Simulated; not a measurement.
Zinc-blende CdTe: LDA at its full settings (plane-wave cutoff 520 eV, 10×10×10 k mesh, Fermi–Dirac smearing 0.01 eV, scalar-relativistic PAW data made under PBE) and at cheaper ones, in a cell of 2 atoms with Γ-centred meshes.

```
level and setting            lattice constant a (Å)  bulk modulus B0 (GPa)
---------------------------  ----------------------  ---------------------
LDA                                  6.409                   46.2
LDA (4×4×4 k mesh)                   6.420                   45.8
```

Largest shifts from the full settings: lattice constant a +0.17 % (LDA (4×4×4 k mesh)), against a difference of -1.10 % of the full result from the reference 6.48 Å (measured, room temperature, no zero-point or thermal correction; as tabulated in Lucero et al. (2012), arXiv:1111.4515); bulk modulus -0.9 % (LDA (4×4×4 k mesh)), against a difference of +5.7 % of the full result from the reference 43.7 GPa (measured, room temperature, no zero-point or thermal correction, our sources range from 42.0 to 43.7; as tabulated in Elmahjoubi et al. (2023), arXiv:2303.01780).

The full settings aren't shown to be converged themselves.

The program's density-functional and Hartree–Fock values are scalar-relativistic unless marked +SOC, with PAW data made under PBE.

Run with cheap settings on purpose, which may leave them unconverged: LDA (4×4×4 k mesh).

The program is an electronic-structure code.
